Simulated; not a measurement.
**Property card for Fe**

Fe:
```cif
data_Fe
_chemical_formula_sum 'Fe1'
_space_group_name_H-M_alt 'P 1'
_space_group_IT_number 1
_cell_length_a 2.45232
_cell_length_b 2.45232
_cell_length_c 2.45232
_cell_angle_alpha 109.471
_cell_angle_beta 109.471
_cell_angle_gamma 109.471
loop_
_space_group_symop_operation_xyz
  'x, y, z'
loop_
_atom_site_label
_atom_site_type_symbol
_atom_site_fract_x
_atom_site_fract_y
_atom_site_fract_z
_atom_site_occupancy
Fe1 Fe 0.00000 0.00000 0.00000 1
```
The run is spin-polarised; directions of the spins, atom by atom: ↑.

Space group Im-3m (No. 229), bcc (W type); conventional cell a = 2.832 Å, b = 2.832 Å, c = 2.832 Å, α = 90.00°, β = 90.00°, γ = 90.00°.

Method: PBE in a plane-wave PAW code. Geometry: relaxed at this level of theory. Other levels are named where they apply.

Cell and energy:

| Item | Value |
|---|---|
| Volume per atom | 11.35 Å³ |
| Density | 8.17 g/cm³ |

Electronic structure:

| Item | Value |
|---|---|
| Electronic character | metallic (no gap) |
| Density of states at the Fermi level | 0.99 states/eV per atom (mean over ±0.08 eV) |

Magnetism:

| Property | Value |
|---|---|
| Magnetic order | ferromagnetic |
| Net moment | 2.17 μB per atom |

Mechanics:

| Item | Result |
|---|---|
| Bulk modulus (Birch–Murnaghan fit) | 192 GPa |
| Pressure derivative B′ | 5.4 |
| Elastic constants (relaxed ions, GPa) | C11 = 278, C12 = 150, C44 = 111 |
| Mechanical stability | stable (all eigenvalues of C positive) |
| Hill bulk and shear moduli | 193 and 89.2 GPa |
| Young's modulus | 232 GPa |
| Poisson's ratio | 0.30 |
| Debye temperature from the elastic constants | 489 K |

Measured values beside these (the calculation is for a static lattice, so differences also hold thermal and zero-point effects unless the basis says static lattice):

| quantity | measured | PBE | basis and source |
|---|---|---|---|
| a (Å) | 2.853 | 2.832 | static lattice; 0 K; static lattice: zero-point anharmonic expansion removed; as given in Daniel Mejia-Rodriguez, S. B. Trickey, Physical review. B. (2018), arXiv:1807.09216 |
| B₀ (GPa) | 174 | 192 | static lattice; 0 K; corrected for temperature and zero-point phonon effects; as given in H. Levämäki, M. P. J. Punkkinen, K. Kokko et al., Physical Review B (2014), arXiv:1402.3671 |
| C11 (GPa) | 243 | 278 | 0 K or low temperature; 4 K; as given in Xianwei Sha, R. E. Cohen, Physical Review B (2006), arXiv:cond-mat/0612308 |
| C12 (GPa) | 138 | 150 | 0 K or low temperature; 4 K; as given in Xianwei Sha, R. E. Cohen, Physical Review B (2006), arXiv:cond-mat/0612308 |
| C44 (GPa) | 122 | 111 | 0 K or low temperature; 4 K; as given in Xianwei Sha, R. E. Cohen, Physical Review B (2006), arXiv:cond-mat/0612308 |

Symmetry was held in the PBE relaxation. Spin order of the final state: ferromagnetic, chosen from 3 collinear starts compared on coarse meshes (ties went to the first, and starts can fall back to one state), not a proven ground state. Textbook magnetic order: ferromagnetic. As this level gives no gap, shear constants depend on the k-mesh and smearing (Fermi–Dirac, 0.1 eV here).

Potentials: the later of the program's two PAW sets.
